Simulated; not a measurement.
With plane-wave PAW r²SCAN, AlRu in the CsCl type structure (Pm-3m) relaxes to a = 2.983 Å. Against the elements it lies at -0.71 eV/atom, with no fitted shifts.

Electronic character: metallic (no gap).

An equation-of-state fit gives a bulk modulus of 220 GPa. The relaxed-ion elastic constants in GPa are C11 = 347, C12 = 157, C44 = 136. The elastic constants imply a Debye temperature near 537 K.

Measured, for comparison: ΔH_f (eV/atom) -0.64 [room temperature; 298 K; as given in Amanda Wang, Ryan Kingsbury, Matthew McDermott et al., Scientific Reports (2021), doi:10.1038/s41598-021-94550-5] against -0.71. The calculation is for a static lattice.

The cell was relaxed with r²SCAN under the symmetry of its start. The run is not spin-polarised. As this level gives no gap, shear constants depend on the k-mesh and smearing (Fermi–Dirac, 0.1 eV here). The references are the lowest solids computed at this level, not always the standard phases. Scalar-relativistic: spin–orbit coupling is off unless named, which matters more the heavier the elements.

Potentials: the later of the program's two PAW sets.
